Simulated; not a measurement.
Problem. Cr (bcc (W type), space group No. 229) is relaxed with r²SCAN+D4 in a plane-wave PAW code. What lattice parameters of the conventional cell result?

Solution. a = 2.945 Å.

These are the values of the symmetrised cell.

Measured, for comparison: a (Å) 2.877 [static lattice; 0 K; as given in H. Levämäki, M. P. J. Punkkinen, K. Kokko et al., Physical Review B (2014), arXiv:1402.3671] against 2.945. The calculation is for a static lattice.

Space group Im-3m (bcc (W type)). The r²SCAN+D4 relaxation kept the symmetry of its start, as lowered by the spin order. Spin order of the final state: antiferromagnetic, chosen from 3 collinear starts compared on coarse meshes (ties went to the first, and starts can fall back to one state), not a proven ground state. Textbook magnetic order: a spin-density-wave antiferromagnet. Other orbital occupations within this spin state were not tried. The pairwise dispersion correction was not fitted to metals.

Potentials: the later of the program's two PAW sets.
